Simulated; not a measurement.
### Question
V (bcc (W type), space group No. 229) is relaxed with plane-wave PAW PBEsol. What lattice parameters of the conventional cell result?

### Answer
a = 2.958 Å.

Measured, for comparison: a (Å) 3.021 [static lattice; 0 K; as given in Daniel Mejia-Rodriguez, S. B. Trickey, Physical review. B. (2018), arXiv:1807.09216] against 2.958. The calculation is for a static lattice.

Space group Im-3m (bcc (W type)). The cell was relaxed with PBEsol under the symmetry of its start. The workflow began spin-polarised and lost its moments. The volume moved by 22 % from the start of the relaxation.

Potentials: the earlier of the program's two PAW sets. The files were generated under PBE; for other functionals the program regenerates the frozen cores, and for LDA and PBEsol the local potential too.
